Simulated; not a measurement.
# C₂HSi (quartet): correlated methods under varied settings

What do other methods and options give for C₂HSi (quartet) at this geometry, and how long do they take?

Program: an electronic-structure code, Gaussian basis. Level of theory: the settings change from run to run. These are calculated values, not measurements.

17 further runs of the same task are left out: 6 that didn't finish, 11 set aside as unsound or not needed. Runs told in other sessions of the task aren't counted.

### Step 1. The geometry

The geometry is a PBE0/def2-TZVP stationary point (not a proven minimum) of the parent state, kept for this charge and spin.

4 atoms, charge 0, spin multiplicity 4.

Atoms are counted from 1 here; the program's logs count them from 0.

Bond lengths: C1–Si2 1.809 Å, Si2–C3 1.662 Å, C3–H4 1.076 Å. Angles: C1–Si2–C3 147.7°, Si2–C3–H4 159.6°.

### Step 2. CCSDT(Q)/B on ROHF/STO-3G

in.yaml

```yaml
crystal:
  periodic: [false, false, false]
  atoms:
    - {symbol: C, position_ang: [-0.012455, -0.277117, 1.755797]}
    - {symbol: Si, position_ang: [-0.004451, 0.227208, 0.018184]}
    - {symbol: C, position_ang: [0.039031, -0.233056, -1.577710]}
    - {symbol: H, position_ang: [-0.192654, -0.251725, -2.628772]}
basis:
  gaussian: {orbitals: STO-3G, point_charges: [{charge: -0.50, position_ang: [4.551, 0.297, 0.548]}]}
magnetization: {spin_polarized: false, initial_magnetization: 3}
correlation: {method: ccsdt_q_b, electrons: valence}
```

Run with:

```
$ dft run in.yaml --threads 1 --pin off --events-out ev --progress --plain --max-ram 2393MiB
```

Standard output (excerpt; [...] marks lines left out):

```text
Functional definition: HF
  name "HF"
  cite "Fock, Z. Phys. 61, 126 (1930) doi:10.1007/BF01340294"
  parent pbe
[...]
346 factors; integrals over basis functions are off by at most 2.5e-8 eV
[...]
mean field -9812.50422563 eV, -360.6028791377 hartree, gradient 1.1e-6 eV, S^2 3.750000; 14 other end points of the search recorded, 0 dependent functions left out
[...]
determinant -9812.50422563 eV, -360.6028791377 hartree, with singles and doubles -9818.08766385 eV, -360.8080667075 hartree
determinant -9812.14504513 eV, -360.5896794979 hartree, with singles and doubles -9817.98256046 eV, -360.8042042293 hartree
determinant -9811.98266549 eV, -360.5837121562 hartree, with singles and doubles -9816.72787651 eV, -360.7580954446 hartree
determinant -9811.84720624 eV, -360.5787341205 hartree, with singles and doubles -9818.09442975 eV, -360.8083153500 hartree
determinant -9811.81393365 eV, -360.5775113753 hartree, with singles and doubles -9816.66830980 eV, -360.7559064085 hartree
determinant -9810.43598238 eV, -360.5268726001 hartree, with singles and doubles -9814.89377651 eV, -360.6906935128 hartree
determinant -9809.83445711 eV, -360.5047669540 hartree, with singles and doubles -9813.93869421 eV, -360.6555948858 hartree
determinant -9812.50422563 eV, -360.6028791377 hartree, with singles and doubles -9818.16704291 eV, -360.8109838342 hartree
determinant -9812.14504513 eV, -360.5896794979 hartree, with singles and doubles -9818.15131436 eV, -360.8104058207 hartree
determinant -9811.84720624 eV, -360.5787341205 hartree, with singles and doubles -9818.12788571 eV, -360.8095448336 hartree
[...]
unrestricted determinant -9814.94135348 eV, -360.6924419341 hartree, S^2 4.9280
7 core orbitals not correlated: weight in the atoms' cores, before any rotation towards them, 0.999 or more for the frozen orbitals, at most 0.000 for the correlated occupied ones
reference -9812.50422563 eV, -360.6028791377 hartree; 8, 5 occupied and 5, 8 virtual orbitals, 346 factors
second order -4.36823296 eV of doubles, -0.03971127 eV of singles
cycle   1  -4.40220209 eV  change    1.1e-2 eV  update   1.8e-1
[...]
cycle  34  -5.86370948 eV  change   -1.7e-7 eV  update   3.6e-7
perturbative correction -0.08709379 eV, -0.0032006376 hartree
Total energy: -9818.45502890 eV, -360.8215671242 hartree
```

It took 3.6 s on 1 thread of Arm Neoverse V1, shared host.

From the report: correlation -5.9508 eV; T1 0.096; largest double amplitude 0.21.

### Step 3. BCCD on ROHF/STO-3G

in.yaml: that of step 2 with these lines changed.

```diff
@@ -8,4 +8,7 @@
 basis:
-  gaussian: {orbitals: STO-3G, point_charges: [{charge: -0.50, position_ang: [4.551, 0.297, 0.548]}]}
+  gaussian: {orbitals: STO-3G}
 magnetization: {spin_polarized: false, initial_magnetization: 3}
-correlation: {method: ccsdt_q_b, electrons: valence}
+hamiltonian: {pseudopotentials: {relativity: scalar}}
+correlation: {method: bccd, electrons: all}
+accuracy: high
+scf: {lower_state_search: light}
```

Same command.

Standard output (excerpt; [...] marks lines left out):

```text
Functional definition: HF
  name "HF"
  cite "Fock, Z. Phys. 61, 126 (1930) doi:10.1007/BF01340294"
  parent pbe
[...]
351 factors; integrals over basis functions are off by at most 6.3e-9 eV
[...]
mean field -9825.68669925 eV, -361.0873261078 hartree, gradient 2.1e-8 eV, S^2 3.750000; 16 other end points of the search recorded, 0 dependent functions left out
[...]
determinant -9825.68669925 eV, -361.0873261078 hartree, with singles and doubles -9831.35570454 eV, -361.2956582096 hartree
determinant -9825.34791974 eV, -361.0748761905 hartree, with singles and doubles -9831.26026255 eV, -361.2921507812 hartree
determinant -9825.13949137 eV, -361.0672165890 hartree, with singles and doubles -9829.98075788 eV, -361.2451298518 hartree
determinant -9825.04563534 eV, -361.0637674437 hartree, with singles and doubles -9831.36310019 eV, -361.2959299947 hartree
[...]
determinant -9822.98293402 eV, -360.9879645681 hartree, with singles and doubles -9827.17460625 eV, -361.1420056814 hartree
determinant -9825.68669925 eV, -361.0873261078 hartree, with singles and doubles -9831.43412296 eV, -361.2985400333 hartree
determinant -9825.34791974 eV, -361.0748761905 hartree, with singles and doubles -9831.42187622 eV, -361.2980899741 hartree
determinant -9825.04563534 eV, -361.0637674437 hartree, with singles and doubles -9831.39642335 eV, -361.2971545981 hartree
unrestricted determinant -9828.13515730 eV, -361.1773052814 hartree, S^2 4.9274
reference -9825.68669925 eV, -361.0873261078 hartree; 15, 12 occupied and 5, 8 virtual orbitals, 351 factors
second order -4.46496092 eV of doubles, -0.04024194 eV of singles
cycle   1  -5.71100194 eV  change    3.6e-2 eV  update   7.4e-2
[...]
cycle  44  -5.80269340 eV  change   -3.4e-9 eV  update   2.7e-9
WARN: the results are in doubt because among natural orbitals full CI differs from the method by -0.092 eV
Total energy: -9831.48939265 eV, -361.3005711569 hartree
Relativity: scalar
In doubt: among natural orbitals full CI differs from the method by -0.092 eV
```

Wall time 4 s (1 thread of Arm Neoverse V1, shared host).

From the report: correlation -5.8027 eV; largest double amplitude 0.16. The program marks this result as in doubt; its last lines say why.

### Step 4. NEVPT4(SD)(9,7)/6-31G

in.yaml: that of step 3 with these lines changed.

```diff
@@ -8,7 +8,4 @@
 basis:
-  gaussian: {orbitals: STO-3G}
+  gaussian: {orbitals: 6-31G}
 magnetization: {spin_polarized: false, initial_magnetization: 3}
-hamiltonian: {pseudopotentials: {relativity: scalar}}
-correlation: {method: bccd, electrons: all}
-accuracy: high
-scf: {lower_state_search: light}
+correlation: {method: fic_nevpt4_sd, electrons: outside_noble_gas, active_space: {window: {electrons: 9, orbitals: 7}}}
```

The command is unchanged.

Standard output (excerpt; [...] marks lines left out):

```text
Functional definition: HF
  name "HF"
  cite "Fock, Z. Phys. 61, 126 (1930) doi:10.1007/BF01340294"
  parent pbe
[...]
426 factors; integrals over basis functions are off by at most 2.3e-4 eV
[...]
mean field -9928.54708287 eV, -364.8673754845 hartree, gradient 2.3e-6 eV, S^2 3.750000; 11 other end points of the search recorded, 0 dependent functions left out
reference -9928.54708287 eV, -364.8673754845 hartree; 15, 12 occupied and 18, 21 virtual orbitals, 426 factors
state -9929.86971106 eV, -364.9159811739 hartree
state -9929.86971106 eV, -364.9159811739 hartree; corrected -9934.81095246 eV, -365.0975684460 hartree
Total energy: -9934.81095246 eV, -365.0975684460 hartree
```

Wall time 2.4 s (1 thread of Arm Neoverse V1, shared host).

From the report: 245 determinants; active occupations 2.00, 1.99, 1.81, 1.01, 1.01, 0.99, 0.19.

### Step 5. HF (ROHF)/6-31G*

in.yaml: that of step 4 with these lines changed.

```diff
@@ -8,4 +8,5 @@
 basis:
-  gaussian: {orbitals: 6-31G}
+  gaussian: {orbitals: "6-31G*", fitting: {mean_field: def2-universal-jkfit}, point_charges: [{charge: 1.00, position_ang: [4.004, -0.478, -0.843]}]}
 magnetization: {spin_polarized: false, initial_magnetization: 3}
-correlation: {method: fic_nevpt4_sd, electrons: outside_noble_gas, active_space: {window: {electrons: 9, orbitals: 7}}}
+hamiltonian: {xc: hf}
+output: {orbitals: {seedname: orbitals}}
```

Same command.

Standard output (excerpt; [...] marks lines left out):

```text
Functional definition: HF
  name "HF"
  cite "Fock, Z. Phys. 61, 126 (1930) doi:10.1007/BF01340294"
  parent pbe
[...]
296 factors; integrals over basis functions are off by at most 1.1e-1 eV
[...]
mean field -9930.12525937 eV, -364.9253724010 hartree, gradient 8.2e-6 eV, S^2 3.750000; 5 other end points of the search recorded, 0 dependent functions left out
reference -9930.12525937 eV, -364.9253724010 hartree; 15, 12 occupied and 36, 39 virtual orbitals, 296 factors
Total energy: -9930.12525937 eV, -364.9253724010 hartree
```

Run time: 1.6 s. Hardware: 1 thread of Arm Neoverse V1, shared host.

### Step 6. CCSD(T)/6-31G

in.yaml

```yaml
crystal:
  periodic: [false, false, false]
  atoms:
    - {symbol: C, position_ang: [-0.012455, -0.277117, 1.755797]}
    - {symbol: Si, position_ang: [-0.004451, 0.227208, 0.018184]}
    - {symbol: C, position_ang: [0.039031, -0.233056, -1.577710]}
    - {symbol: H, position_ang: [-0.192654, -0.251725, -2.628772]}
basis:
  gaussian: {orbitals: 6-31G}
magnetization: {spin_polarized: false, initial_magnetization: 3}
hamiltonian: {xc: {name: PBE}}
correlation: {method: ccsd_t, electrons: all}
scf: {lower_state_search: light}
output: {forces: true}
```

Launched as before.

Standard output (excerpt; [...] marks lines left out):

```text
Functional definition: PBE
  name "PBE"
  cite "Perdew, Burke & Ernzerhof, Phys. Rev. Lett. 77, 3865 (1996) doi:10.1103/PhysRevLett.77.3865"
  parent pbe
[...]
426 factors; integrals over basis functions are off by at most 2.3e-4 eV
[...]
mean field -9950.01725681 eV, -365.6563898237 hartree, gradient 1.7e-6 eV, S^2 3.750000; 6 other end points of the search recorded, 0 dependent functions left out
unrestricted determinant -9930.23946116 eV, -364.9295692395 hartree, S^2 4.7768
reference -9926.94156816 eV, -364.8083739070 hartree; 15, 12 occupied and 18, 21 virtual orbitals, 426 factors
second order -7.06766392 eV of doubles, -1.07202495 eV of singles
cycle   1  -6.68058717 eV  change     1.5e0 eV  update   2.3e-1
[...]
cycle  28  -8.01710792 eV  change    2.5e-8 eV  update   1.0e-7
perturbative correction -0.42080731 eV, -0.0154643833 hartree
[...]
Total energy: -9935.37948339 eV, -365.1184615724 hartree
Atom 0 at    -0.012455    -0.277117     1.755797 Å, force     0.127863    -0.086639    -0.286976 eV/Å
Atom 1 at    -0.004451     0.227208     0.018184 Å, force    -0.240520     0.966058     1.898794 eV/Å
Atom 2 at     0.039031    -0.233056    -1.577710 Å, force     0.072154    -1.222762    -1.320019 eV/Å
Atom 3 at    -0.192654    -0.251725    -2.628772 Å, force     0.040503     0.343343    -0.291798 eV/Å
Dipole moment:    -0.044865     0.059670    -0.094067 e Å
```

Wall time 12 s (1 thread of Arm Neoverse V1, shared host).

From the report: correlation -8.4379 eV; T1 0.066; largest double amplitude 0.11. The orbitals are Kohn-Sham ones, so correlation energy and T1 don't compare with those on Hartree-Fock orbitals.

### Step 7. MP2 on UHF/cc-pVDZ

in.yaml

```yaml
crystal:
  periodic: [false, false, false]
  atoms:
    - {symbol: C, position_ang: [-0.012455, -0.277117, 1.755797]}
    - {symbol: Si, position_ang: [-0.004451, 0.227208, 0.018184]}
    - {symbol: C, position_ang: [0.039031, -0.233056, -1.577710]}
    - {symbol: H, position_ang: [-0.192654, -0.251725, -2.628772]}
basis:
  gaussian: {orbitals: cc-pVDZ}
magnetization: {spin_polarized: true, initial_magnetization: 3}
hamiltonian: {pseudopotentials: {relativity: scalar}}
correlation: {method: mp2, electrons: outside_noble_gas}
accuracy: high
output: {forces: true}
```

The command is unchanged.

Standard output (excerpt; [...] marks lines left out):

```text
Functional definition: HF
  name "HF"
  cite "Fock, Z. Phys. 61, 126 (1930) doi:10.1007/BF01340294"
  parent pbe
[...]
1050 factors; integrals over basis functions are off by at most 3.6e-9 eV
[...]
mean field -9947.58529366 eV, -365.5670168265 hartree, gradient 5.0e-8 eV, S^2 4.750016; 7 other end points of the search recorded, 0 dependent functions left out
7 core orbitals not correlated: weight in the atoms' cores, before any rotation towards them, 1.000 or more for the frozen orbitals, at most 0.000 for the correlated occupied ones
reference -9947.58529366 eV, -365.5670168265 hartree; 8, 5 occupied and 36, 39 virtual orbitals, 1050 factors
second order -5.99132032 eV of doubles, -0.00000000 eV of singles
[...]
Total energy: -9953.57661399 eV, -365.7871937874 hartree
Relativity: scalar
Atom 0 at    -0.012455    -0.277117     1.755797 Å, force     0.140821    -0.024962    -0.994785 eV/Å
Atom 1 at    -0.004451     0.227208     0.018184 Å, force    -0.202771     0.675564     1.335483 eV/Å
Atom 2 at     0.039031    -0.233056    -1.577710 Å, force     0.000655    -0.963905     0.040215 eV/Å
Atom 3 at    -0.192654    -0.251725    -2.628772 Å, force     0.061296     0.313303    -0.380913 eV/Å
Dipole moment:    -0.045725     0.084664    -0.121018 e Å
```

Run time: 3.8 s. Hardware: 1 thread of Arm Neoverse V1, shared host.

From the report: ⟨S²⟩ of the determinant 4.750 (pure quartet: 3.75). The determinant of MP2 (⟨S²⟩ 4.75) is far from a pure spin state, so its energy mixes those of several spin states; that is harmless only where they are near-degenerate.

### Step 8. All runs side by side

 † marks a result that the program doubts.

```tsv
level	correlated	functions	energy (eV)	time
CCSDT(Q)/B on ROHF/STO-3G (beside a point charge)	valence	20	-9818.4550	3.6 s
BCCD on ROHF/STO-3G (relativity set) †	all	20	-9831.4894	4 s
NEVPT4(SD)(9,7)/6-31G	outside noble gas	33	-9934.8110	2.4 s
HF (ROHF)/6-31G* (beside a point charge)		51	-9930.1253	1.6 s
CCSD(T)/6-31G (on PBE orbitals)	all	33	-9935.3795	12 s
MP2 on UHF/cc-pVDZ (relativity set)	outside noble gas	51	-9953.5766	3.8 s
```

### Step 9. Outcome

```
quantity                                            value
    runs                                                6
quickest  HF (ROHF)/6-31G* (beside a point charge), 1.6 s
 slowest            CCSD(T)/6-31G (on PBE orbitals), 12 s
```

Total energies in different bases, with other cores or another treatment of relativity can't be set against each other. CCSD(T)/6-31G (on PBE orbitals) took 7 times as long as HF (ROHF)/6-31G* (beside a point charge); the jobs differ in more than the method.
